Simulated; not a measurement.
Question: Ga2O3 in space group C2/m (No. 12; Pearson symbol mS20) is relaxed with plane-wave PAW r²SCAN. What lattice parameters of the conventional cell result?

Answer: a = 12.255 Å, b = 3.039 Å, c = 5.808 Å, β = 103.8°.

Question: Give the free coordinates with the occupied sites.

Answer: In one choice of origin and axes:

```
atom  site  symmetry       x       y       z
----  ----  --------  ------  ------  ------
Ga      4i         m  0.0905  0.0000  0.7946
Ga      4i         m  0.1588  0.5000  0.3143
O       4i         m  0.1642  0.0000  0.1091
O       4i         m  0.1734  0.0000  0.5636
O       4i         m  0.4963  0.0000  0.2563
```

Question: Is it a metal or does it have a gap at this level?

Answer: A gap of 3.02 eV.

Measured, for comparison: gap (eV) 4.85 [ARPES, indirect, as cited; room temperature; as given in Kelsey A. Mengle, Guangsha Shi, Dylan Bayerl et al., Applied Physics Letters (2016), arXiv:1902.02681] against 3.02 with r²SCAN. The calculation is for a static lattice.

The r²SCAN relaxation kept the symmetry of its start. Spin–orbit coupling is left out wherever it is not named.

Potentials: the later of the program's two PAW sets.
